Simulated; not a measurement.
# NH₃Cl (doublet): the correlation ladder at distance N1–H4 along a hydrogen transfer = 1.474 Å, cc-pVDZ, part 2 of 2

Gaussian basis; cc-pVDZ, core rule «outside noble gas», up to 6 orbitals frozen. Earlier steps stand in the parts before.

**8. CCSDT(Q) on UHF**

Input file in.yaml:

```yaml
crystal:
  periodic: [false, false, false]
  atoms:
    - {symbol: N, position_ang: [-2.049491, -0.010862, -0.016905]}
    - {symbol: H, position_ang: [-2.346771, 0.956972, -0.016905]}
    - {symbol: H, position_ang: [-2.346770, -0.413161, 0.863355]}
    - {symbol: H, position_ang: [-0.575491, -0.010861, -0.016905]}
    - {symbol: Cl, position_ang: [0.959509, -0.010861, -0.016905]}
basis:
  gaussian: {orbitals: cc-pVDZ}
magnetization: {spin_polarized: true, initial_magnetization: 1}
correlation: {method: ccsdt_q, electrons: outside_noble_gas}
```

The run is started by

```
> dft run in.yaml --threads 1 --pin off --events-out ev --progress --plain --max-ram 2393MiB
```

Log, shortened:

```text
Functional definition: HF
  name "HF"
  cite "Fock, Z. Phys. 61, 126 (1930) doi:10.1007/BF01340294"
  parent pbe
[...]
884 factors; integrals over basis functions are off by at most 1.5e-7 eV
[...]
mean field -14031.23425881 eV, -515.6383482993 hartree, gradient 3.5e-6 eV, S^2 0.764285; 10 other end points of the search recorded, 0 dependent functions left out
determinant -14031.23425881 eV, -515.6383482993 hartree, with singles and doubles -14040.33384418 eV, -515.9727518937 hartree
determinant -14029.23551855 eV, -515.5648959494 hartree, with singles and doubles -14038.50720028 eV, -515.9056239685 hartree
determinant -14028.47024164 eV, -515.5367725415 hartree, with singles and doubles -14037.93947416 eV, -515.8847604183 hartree
determinant -14028.44733875 eV, -515.5359308759 hartree, with singles and doubles -14037.89534041 eV, -515.8831385330 hartree
6 core orbitals not correlated: weight in the atoms' cores, before any rotation towards them, 1.000 or more for the frozen orbitals, at most 0.000 for the correlated occupied ones
reference -14031.23425881 eV, -515.6383482993 hartree; 8, 7 occupied and 33, 34 virtual orbitals, 884 factors
second order -8.18932871 eV of doubles, -0.00000000 eV of singles
cycle   1  -8.83296491 eV  change   -6.4e-1 eV  update   6.7e-2
[...]
cycle  23  -9.31559474 eV  change    3.5e-7 eV  update   1.7e-6
perturbative correction -0.01788254 eV, -0.0006571713 hartree
Total energy: -14040.56773610 eV, -515.9813472630 hartree
```

Wall time 37 s (1 thread of Intel Xeon 6975P-C, shared host); peak memory 0.69 GiB.

From the report: ⟨S²⟩ of the determinant 0.764 (pure doublet: 0.75); correlation -9.3335 eV; T1 0.023; largest double amplitude 0.07.

**9. CASSCF and MRCISD+Q, 3 electrons in 3 orbitals**

in.yaml, as its differences from that of step 8:

```diff
@@ -10,3 +10,3 @@
   gaussian: {orbitals: cc-pVDZ}
-magnetization: {spin_polarized: true, initial_magnetization: 1}
-correlation: {method: ccsdt_q, electrons: outside_noble_gas}
+magnetization: {spin_polarized: false, initial_magnetization: 1}
+correlation: {method: fic_mrcisd_q, electrons: outside_noble_gas, active_space: {window: {electrons: 3, orbitals: 3}}}
```

Same command.

Log, shortened:

```text
Functional definition: HF
  name "HF"
  cite "Fock, Z. Phys. 61, 126 (1930) doi:10.1007/BF01340294"
  parent pbe
[...]
463 factors; integrals over basis functions are off by at most 1.4e-3 eV
[...]
mean field -14031.10410303 eV, -515.6335651624 hartree, gradient 2.1e-6 eV, S^2 0.750000; 5 other end points of the search recorded, 0 dependent functions left out
reference -14031.10410303 eV, -515.6335651624 hartree; 14, 13 occupied and 33, 34 virtual orbitals, 463 factors
state -14031.56938256 eV, -515.6506638699 hartree
contracted CI cycle   1: correlation 0.00000000 eV, 0.0000000000 hartree, residual 2.69e1 eV
contracted CI cycle   2: correlation -7.91094108 eV, -0.2907217226 hartree, residual 3.35e0 eV
contracted CI cycle   3: correlation -8.05767335 eV, -0.2961140338 hartree, residual 7.84e-1 eV
[...]
contracted CI cycle   4: correlation -8.18671705 eV, -0.3008563024 hartree, residual 4.46e-1 eV
contracted CI cycle   5: correlation -8.18999587 eV, -0.3009767968 hartree, residual 1.82e-1 eV
contracted CI cycle   6: correlation -8.19050724 eV, -0.3009955893 hartree, residual 6.66e-2 eV
contracted CI cycle   7: correlation -8.19057357 eV, -0.3009980269 hartree, residual 2.44e-2 eV
contracted CI cycle   8: correlation -8.19058231 eV, -0.3009983481 hartree, residual 9.77e-3 eV
contracted CI cycle   9: correlation -8.19058367 eV, -0.3009983982 hartree, residual 3.89e-3 eV
contracted CI cycle  10: correlation -8.19058389 eV, -0.3009984061 hartree, residual 1.55e-3 eV
contracted CI cycle  11: correlation -8.19058392 eV, -0.3009984072 hartree, residual 5.81e-4 eV
state -14031.36495719 eV, -515.6431513761 hartree; corrected -14040.42849922 eV, -515.9762304019 hartree
state -14031.56938256 eV, -515.6506638699 hartree; corrected -14040.44915403 eV, -515.9769894523 hartree
Total energy: -14040.44915403 eV, -515.9769894523 hartree
```

It took 1.5 s on 1 thread of Intel Xeon 6975P-C, shared host.

From the report: 9 determinants; active occupations 1.97, 1.00, 0.03.

**10. CASSCF and NEVPT2, 3 electrons in 3 orbitals**

in.yaml, as its differences from that of step 9:

```diff
@@ -11,2 +11,2 @@
 magnetization: {spin_polarized: false, initial_magnetization: 1}
-correlation: {method: fic_mrcisd_q, electrons: outside_noble_gas, active_space: {window: {electrons: 3, orbitals: 3}}}
+correlation: {method: sc_nevpt2, electrons: outside_noble_gas, active_space: {window: {electrons: 3, orbitals: 3}}}
```

Same command.

Log, shortened:

```text
Functional definition: HF
  name "HF"
  cite "Fock, Z. Phys. 61, 126 (1930) doi:10.1007/BF01340294"
  parent pbe
[...]
463 factors; integrals over basis functions are off by at most 1.4e-3 eV
[...]
mean field -14031.10410303 eV, -515.6335651624 hartree, gradient 2.1e-6 eV, S^2 0.750000; 5 other end points of the search recorded, 0 dependent functions left out
reference -14031.10410303 eV, -515.6335651624 hartree; 14, 13 occupied and 33, 34 virtual orbitals, 463 factors
state -14031.56938256 eV, -515.6506638699 hartree
state -14031.56938256 eV, -515.6506638699 hartree; corrected -14039.46490149 eV, -515.9408188386 hartree
state -14031.36495719 eV, -515.6431513761 hartree
state -14031.36495719 eV, -515.6431513761 hartree; corrected -14039.27154011 eV, -515.9337129391 hartree
state -14031.56938256 eV, -515.6506638699 hartree; corrected -14039.46490149 eV, -515.9408188386 hartree
Total energy: -14039.46490149 eV, -515.9408188386 hartree
```

It took 1.1 s on 1 thread of Intel Xeon 6975P-C, shared host.

From the report: 9 determinants; active occupations 1.97, 1.00, 0.03.

**11. CASSCF and NEVPT2, 15 electrons in 11 orbitals**

in.yaml, as its differences from that of step 10:

```diff
@@ -11,2 +11,2 @@
 magnetization: {spin_polarized: false, initial_magnetization: 1}
-correlation: {method: sc_nevpt2, electrons: outside_noble_gas, active_space: {window: {electrons: 3, orbitals: 3}}}
+correlation: {method: sc_nevpt2, electrons: outside_noble_gas, active_space: {window: {electrons: 15, orbitals: 11}, shells: [{species: Cl, l: s, shell: 3}, {species: Cl, l: p, shell: 3}, {species: H, l: s, shell: 1}, {species: "N", l: s, shell: 2}, {species: "N", l: p, shell: 2}]}}
```

Launched as before.

Log, shortened:

```text
Functional definition: HF
  name "HF"
  cite "Fock, Z. Phys. 61, 126 (1930) doi:10.1007/BF01340294"
  parent pbe
[...]
884 factors; integrals over basis functions are off by at most 1.5e-7 eV
[...]
mean field -14031.10413769 eV, -515.6335664362 hartree, gradient 1.8e-6 eV, S^2 0.750000; 5 other end points of the search recorded, 0 dependent functions left out
reference -14031.10413769 eV, -515.6335664362 hartree; 14, 13 occupied and 33, 34 virtual orbitals, 884 factors
state -14033.14029462 eV, -515.7083938230 hartree
state -14033.14029462 eV, -515.7083938230 hartree; corrected -14039.07338050 eV, -515.9264307075 hartree
Total energy: -14039.07338050 eV, -515.9264307075 hartree
Checks for a lower state left out: starts, orbital_swaps
```

Run time: 4.7 s. Hardware: 1 thread of Intel Xeon 6975P-C, shared host.

From the report: 27,280 determinants; active occupations 2.00, 2.00, 2.00, 1.99, 1.98, 1.98, 1.98, 1.00, 0.03, 0.02, 0.02.

**12. How many determinants matter**

Natural occupations of the CASSCF valence state about the gap (report; correlated orbitals 4 to 11): 1.990, 1.978, 1.976, 1.975, 1.003, 0.033, 0.024, 0.022. The count of effectively unpaired electrons, Σ n²(2 − n)², is 1.02; a single determinant of this spin has 1.

**13. Misses and costs**

The yardstick is UCCSDT(Q), where the cluster series has nearly closed. Rows without a time come out of other runs: HF, MP2 and CCSD of CCSD(T), CCSDT of CCSDT(Q), CASSCF and MRCISD of the multireference runs. The times of RCCSD(T), UCCSD(T) include forces.

Differences are taken before rounding.

| method | energy from the lowest RHF (meV) | from UCCSDT(Q) (meV) | time |
| --- | --- | --- | --- |
| RHF | 0.0 | +9463.6 |  |
| UHF | -130.1 | +9333.5 |  |
| RMP2 | -8312.5 | +1151.1 |  |
| UMP2 | -8319.4 | +1144.2 |  |
| CISD | -8413.1 | +1050.5 | 4.4 s |
| RCCSD | -9231.1 | +232.5 |  |
| UCCSD | -9235.5 | +228.2 |  |
| RCCSD(T) | -9421.5 | +42.2 | 7 s |
| UCCSD(T) | -9422.9 | +40.7 | 6 s |
| BCCD(T) | -9424.3 | +39.3 | 3.3 s |
| RCCSDT | -9445.0 | +18.7 |  |
| UCCSDT | -9445.8 | +17.9 |  |
| RCCSDT(Q) | -9462.7 | +1.0 | 45 s |
| UCCSDT(Q) | -9463.6 | 0 | 37 s |
| CASSCF pair | -465.3 | +8998.4 |  |
| NEVPT2 pair | -8360.8 | +1102.8 | 1.1 s |
| MRCISD pair | -8532.6 | +931.0 |  |
| MRCISD+Q pair | -9345.1 | +118.6 | 1.5 s |
| CASSCF valence | -2036.2 | +7427.4 |  |
| NEVPT2 valence | -7969.3 | +1494.4 | 4.7 s |

Among the levels timed on like hardware and quicker than the yardstick, those that no quicker one beats, quickest first: NEVPT2 pair (1.1 s, +1102.8 meV); MRCISD+Q pair (1.5 s, +118.6 meV); BCCD(T) (3.3 s, +39.3 meV).

**14. Summary of results**

What follows sums up all 2 parts.

| quantity | value |
| --- | --- |
| UCCSDT(Q) below the RHF energy | -9.4636 eV |
| RMP2 from UCCSDT(Q) | +1151.1 meV |
| UMP2 from UCCSDT(Q) | +1144.2 meV |
| RCCSD from UCCSDT(Q) | +232.5 meV |
| RCCSD(T) from UCCSDT(Q) | +42.2 meV |
| UCCSD(T) from UCCSDT(Q) | +40.7 meV |
| RCCSDT(Q) from UCCSDT(Q) | +1.0 meV |
| NEVPT2 pair from UCCSDT(Q) | +1102.8 meV |
| MRCISD+Q pair from UCCSDT(Q) | +118.6 meV |
| NEVPT2 valence from UCCSDT(Q) | +1494.4 meV |
| levels within 1 kcal/mol (43 meV) | RCCSD(T), UCCSD(T), BCCD(T), RCCSDT, UCCSDT, RCCSDT(Q) |
| T1 diagnostic | 0.029 |
| effectively unpaired electrons | 1.02 |

**Reading.** RCCSD(T) lands +42.2 meV from the yardstick (0.4 % of the correlation energy). One determinant dominates. Of the multireference levels listed MRCISD+Q pair comes nearest in total energy (+118.6 meV), which doesn't show that its space is the better one. These misses are within one basis, not against nature; the frozen cores of restricted and unrestricted runs differ, which can shift their rows.

For cost: BCCD(T) gets within 39.3 meV in 3.3 s, where UCCSDT(Q) took 37 s; the quickest level in the cost chart, NEVPT2 pair, takes 1.1 s and misses by 1102.8 meV.
